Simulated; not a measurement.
**B₂H₂ (triplet): one geometry, many settings at distance B1–B2 = 1.585 Å**

Aim: run B₂H₂ (triplet) at one geometry under a spread of methods and options, and see what each costs and gives.

The runs use an electronic-structure code, Gaussian basis; the settings change from run to run.

11 further runs of the same task are left out: 10 that didn't finish, 1 set aside as unsound or not needed.

## (1) The system

The geometry derives from a PBE0/def2-TZVP stationary point (not a proven minimum). One bond is set to the value named and the two fragments are kept rigid.

4 atoms, charge 0, spin multiplicity 3.

Atoms are counted from 1 here; the program's logs count them from 0.

Bond lengths: B1–B2 1.585 Å, B1–H3 1.197 Å, B1–H4 1.197 Å. Angles: B2–B1–H3 118.9°, B2–B1–H4 118.9°, H3–B1–H4 122.2°.

## (2) BCCD(T) on UHF/cc-pVDZ

in.yaml

```yaml
crystal:
  periodic: [false, false, false]
  atoms:
    - {symbol: B, position_ang: [0.000000, 0.000000, 0.675628]}
    - {symbol: B, position_ang: [0.000000, 0.000000, -0.909454]}
    - {symbol: H, position_ang: [0.000000, 1.047868, 1.253990]}
    - {symbol: H, position_ang: [0.000000, -1.047868, 1.253990]}
basis:
  gaussian: {orbitals: cc-pVDZ, point_charges: [{charge: -1.00, position_ang: [4.565, 0.873, 0.936]}]}
magnetization: {spin_polarized: true, initial_magnetization: 2}
correlation: {method: bccd_t, electrons: valence}
```

Run with:

```sh
$ dft run in.yaml --threads 1 --pin off --events-out ev --progress --plain --max-ram 2393MiB
```

What it wrote, shortened:

```text
Functional definition: HF
  name "HF"
  cite "Fock, Z. Phys. 61, 126 (1930) doi:10.1007/BF01340294"
  parent pbe
[...]
350 factors; integrals over basis functions are off by at most 7.4e-4 eV
[...]
mean field -1371.23134966 eV, -50.3918226461 hartree, gradient 4.7e-6 eV, S^2 2.004632; 4 other end points of the search recorded, 0 dependent functions left out
determinant -1371.23134966 eV, -50.3918226461 hartree, with singles and doubles -1375.37602618 eV, -50.5441366988 hartree
determinant -1369.92199248 eV, -50.3437046572 hartree, with singles and doubles -1373.77130315 eV, -50.4851642152 hartree
determinant -1368.26475008 eV, -50.2828021222 hartree, with singles and doubles -1372.40282328 eV, -50.4348735075 hartree
2 core orbitals not correlated: weight in the atoms' cores, before any rotation towards them, 1.000 or more for the frozen orbitals, at most 0.000 for the correlated occupied ones
reference -1371.23134966 eV, -50.3918226461 hartree; 5, 3 occupied and 31, 33 virtual orbitals, 350 factors
second order -3.26130472 eV of doubles, -0.00000000 eV of singles
cycle   1  -4.14437658 eV  change    3.0e-4 eV  update   7.4e-3
[...]
cycle  11  -4.14064746 eV  change    7.6e-7 eV  update   6.0e-6
perturbative correction -0.12969693 eV, -0.0047662743 hartree
Total energy: -1375.50169405 eV, -50.5487549078 hartree
```

Wall time 1.3 s (1 thread of Arm Neoverse V1, shared host).

From the report: ⟨S²⟩ of the determinant 2.005 (pure triplet: 2.00); correlation -4.2703 eV; largest double amplitude 0.06.

## (3) BCCD/6-31G

in.yaml

```yaml
crystal:
  periodic: [false, false, false]
  atoms:
    - {symbol: B, position_ang: [0.000000, 0.000000, 0.675628]}
    - {symbol: B, position_ang: [0.000000, 0.000000, -0.909454]}
    - {symbol: H, position_ang: [0.000000, 1.047868, 1.253990]}
    - {symbol: H, position_ang: [0.000000, -1.047868, 1.253990]}
basis:
  gaussian: {orbitals: 6-31G, point_charges: [{charge: -0.50, position_ang: [3.733, -0.189, 0.561]}]}
magnetization: {spin_polarized: false, initial_magnetization: 2}
hamiltonian: {xc: {name: PBE}}
correlation: {method: bccd, electrons: outside_noble_gas}
```

The command is unchanged.

What it wrote, shortened:

```text
Functional definition: PBE
  name "PBE"
  cite "Perdew, Burke & Ernzerhof, Phys. Rev. Lett. 77, 3865 (1996) doi:10.1103/PhysRevLett.77.3865"
  parent pbe
[...]
316 factors; integrals over basis functions are off by at most 2.6e-4 eV
[...]
mean field -1377.38725268 eV, -50.6180479095 hartree, gradient 4.2e-6 eV, S^2 2.000000; 1 other end points of the search recorded, 0 dependent functions left out
[...]
2 core orbitals not correlated: weight in the atoms' cores, before any rotation towards them, 1.000 or more for the frozen orbitals, at most 0.000 for the correlated occupied ones
reference -1370.25196824 eV, -50.3558310426 hartree; 5, 3 occupied and 15, 17 virtual orbitals, 316 factors
second order -2.31838938 eV of doubles, -0.22011652 eV of singles
cycle   1  -2.90287220 eV  change   -3.7e-1 eV  update   5.8e-2
[...]
cycle  11  -3.09703003 eV  change   -3.0e-6 eV  update   4.7e-6
Total energy: -1373.34899827 eV, -50.4696447970 hartree
```

Wall time 0.81 s (1 thread of Arm Neoverse V1, shared host).

From the report: correlation -3.0970 eV; largest double amplitude 0.07.

## (4) CASCI(8,7)/6-31G

in.yaml

```yaml
crystal:
  periodic: [false, false, false]
  atoms:
    - {symbol: B, position_ang: [0.000000, 0.000000, 0.675628]}
    - {symbol: B, position_ang: [0.000000, 0.000000, -0.909454]}
    - {symbol: H, position_ang: [0.000000, 1.047868, 1.253990]}
    - {symbol: H, position_ang: [0.000000, -1.047868, 1.253990]}
basis:
  gaussian: {orbitals: 6-31G, fitting: {mean_field: def2-universal-jkfit}}
magnetization: {spin_polarized: false, initial_magnetization: 2}
correlation: {active_space: {window: {electrons: 8, orbitals: 7}, fixed_orbitals: true}}
```

Launched as before.

What it wrote:

```text
Functional definition: HF
  name "HF"
  cite "Fock, Z. Phys. 61, 126 (1930) doi:10.1007/BF01340294"
  parent pbe
  exchange = exact_x
  correlation = 0
186 factors; integrals over basis functions are off by at most 4.9e-2 eV
mean field evaluation 1: about -1369.0578 eV, gradient 1.1e1 eV
mean field evaluation 2: about -1370.1962 eV, gradient 4.6e0 eV
mean field evaluation 4: about -1370.6033 eV, gradient 1.3e0 eV
mean field evaluation 8: about -1370.6593 eV, gradient 7.5e-7 eV
mean field -1370.65928187 eV, -50.3707995423 hartree, gradient 7.5e-7 eV, S^2 2.000000; 2 other end points of the search recorded, 0 dependent functions left out
reference -1370.65928187 eV, -50.3707995423 hartree; 7, 5 occupied and 15, 17 virtual orbitals, 186 factors
state -1371.03578971 eV, -50.3846359503 hartree
Total energy: -1371.03578971 eV, -50.3846359503 hartree
```

Run time: 0.6 s. Hardware: 1 thread of Arm Neoverse V1, shared host.

From the report: 304 determinants; active occupations 2.00, 1.99, 1.98, 1.00, 0.99, 0.02, 0.02.

## (5) NEVPT2(4,6)/6-31G

in.yaml, as its differences from that of step 4:

```diff
@@ -8,4 +8,6 @@
 basis:
-  gaussian: {orbitals: 6-31G, fitting: {mean_field: def2-universal-jkfit}}
+  gaussian: {orbitals: 6-31G}
 magnetization: {spin_polarized: false, initial_magnetization: 2}
-correlation: {active_space: {window: {electrons: 8, orbitals: 7}, fixed_orbitals: true}}
+correlation: {method: sc_nevpt2, electrons: outside_noble_gas, active_space: {window: {electrons: 4, orbitals: 6}}}
+accuracy: high
+output: {forces: true}
```

The command is unchanged.

What it wrote, shortened:

```text
Functional definition: HF
  name "HF"
  cite "Fock, Z. Phys. 61, 126 (1930) doi:10.1007/BF01340294"
  parent pbe
[...]
536 factors; integrals over basis functions are off by at most 3.2e-9 eV
[...]
mean field -1370.65938319 eV, -50.3708032660 hartree, gradient 2.5e-8 eV, S^2 2.000000; 2 other end points of the search recorded, 0 dependent functions left out
reference -1370.65938319 eV, -50.3708032660 hartree; 7, 5 occupied and 15, 17 virtual orbitals, 536 factors
state -1371.41592209 eV, -50.3986055577 hartree
state -1371.41592209 eV, -50.3986055577 hartree; corrected -1372.92072465 eV, -50.4539060318 hartree
state -1371.22105970 eV, -50.3914444969 hartree
state -1371.22105970 eV, -50.3914444969 hartree; corrected -1372.78529325 eV, -50.4489290196 hartree
state -1371.41592209 eV, -50.3986055577 hartree; corrected -1372.92072465 eV, -50.4539060318 hartree
[...]
Total energy: -1372.92072465 eV, -50.4539060318 hartree
Atom 0 at     0.000000     0.000000     0.675628 Å, force    -0.000000     0.000000     1.000616 eV/Å
Atom 1 at     0.000000     0.000000    -0.909454 Å, force     0.000000     0.000000    -1.104065 eV/Å
Atom 2 at     0.000000     1.047868     1.253990 Å, force     0.000000    -0.011574     0.051724 eV/Å
Atom 3 at     0.000000    -1.047868     1.253990 Å, force     0.000000     0.011574     0.051724 eV/Å
Dipole moment:    -0.000000    -0.000000    -0.181473 e Å
```

Wall time 1.9 s (1 thread of Arm Neoverse V1, shared host).

From the report: 60 determinants; active occupations 1.96, 1.00, 0.99, 0.02, 0.02, 0.01.

## (6) BCCD on UHF/def2-SVPD

in.yaml

```yaml
crystal:
  periodic: [false, false, false]
  atoms:
    - {symbol: B, position_ang: [0.000000, 0.000000, 0.675628]}
    - {symbol: B, position_ang: [0.000000, 0.000000, -0.909454]}
    - {symbol: H, position_ang: [0.000000, 1.047868, 1.253990]}
    - {symbol: H, position_ang: [0.000000, -1.047868, 1.253990]}
basis:
  gaussian: {orbitals: def2-SVPD}
magnetization: {spin_polarized: true, initial_magnetization: 2}
correlation: {method: bccd, electrons: valence}
scf: {lower_state_search: light}
output: {forces: true}
```

Same command.

What it wrote, shortened:

```text
Functional definition: HF
  name "HF"
  cite "Fock, Z. Phys. 61, 126 (1930) doi:10.1007/BF01340294"
  parent pbe
[...]
556 factors; integrals over basis functions are off by at most 1.0e-3 eV
[...]
mean field -1370.01388544 eV, -50.3470816611 hartree, gradient 2.6e-6 eV, S^2 2.004768; 4 other end points of the search recorded, 0 dependent functions left out
determinant -1370.01388544 eV, -50.3470816611 hartree, with singles and doubles -1374.27202571 eV, -50.5035654300 hartree
determinant -1368.57813373 eV, -50.2943187592 hartree, with singles and doubles -1372.56311380 eV, -50.4407640754 hartree
determinant -1367.09466379 eV, -50.2398022444 hartree, with singles and doubles -1371.31459971 eV, -50.3948820288 hartree
2 core orbitals not correlated: weight in the atoms' cores, before any rotation towards them, 1.000 or more for the frozen orbitals, at most 0.000 for the correlated occupied ones
reference -1370.01388544 eV, -50.3470816611 hartree; 5, 3 occupied and 49, 51 virtual orbitals, 556 factors
second order -3.40862789 eV of doubles, -0.00000000 eV of singles
cycle   1  -4.24807786 eV  change   -1.8e-1 eV  update   2.5e-2
[...]
cycle  13  -4.26676032 eV  change   -2.3e-7 eV  update   3.9e-7
[...]
Total energy: -1374.28064576 eV, -50.5038822108 hartree
Atom 0 at     0.000000     0.000000     0.675628 Å, force    -0.000000     0.000000     0.666105 eV/Å
Atom 1 at     0.000000     0.000000    -0.909454 Å, force     0.000000    -0.000000    -0.831022 eV/Å
Atom 2 at     0.000000     1.047868     1.253990 Å, force    -0.000000     0.167782     0.082459 eV/Å
Atom 3 at     0.000000    -1.047868     1.253990 Å, force     0.000000    -0.167782     0.082459 eV/Å
Dipole moment:    -0.000000     0.000000    -0.133731 e Å
```

Wall time 7 s (1 thread of Arm Neoverse V1, shared host); peak memory 0.3 GiB.

From the report: ⟨S²⟩ of the determinant 2.005 (pure triplet: 2.00); correlation -4.2668 eV; largest double amplitude 0.05.

## (7) All runs side by side

Where basis and cores are those of an earlier FCI/6-31G run (-1373.4858 eV), and the state is the same kind, the miss against it is given.

```csv
level,correlated,functions,energy (eV),from FCI (meV),time
BCCD(T) on UHF/cc-pVDZ (beside a point charge),valence,38,-1375.5017,,1.3 s
"BCCD/6-31G (beside a point charge, on PBE orbitals)",outside noble gas,22,-1373.3490,,0.81 s
"CASCI(8,7)/6-31G",,22,-1371.0358,2450.0,0.6 s
"NEVPT2(4,6)/6-31G",outside noble gas,22,-1372.9207,565.1,1.9 s
BCCD on UHF/def2-SVPD,valence,56,-1374.2806,,7 s
```

## (8) Results

| quantity | value |
| --- | --- |
| runs | 5 |
| quickest | CASCI(8,7)/6-31G, 0.6 s |
| slowest | BCCD on UHF/def2-SVPD, 7 s |

**Reading.** Total energies in different bases, with other cores or another treatment of relativity can't be set against each other. BCCD on UHF/def2-SVPD took 12 times as long as CASCI(8,7)/6-31G; the jobs differ in more than the method. Hartree-Fock, CASSCF and CASCI lack dynamic correlation by design.
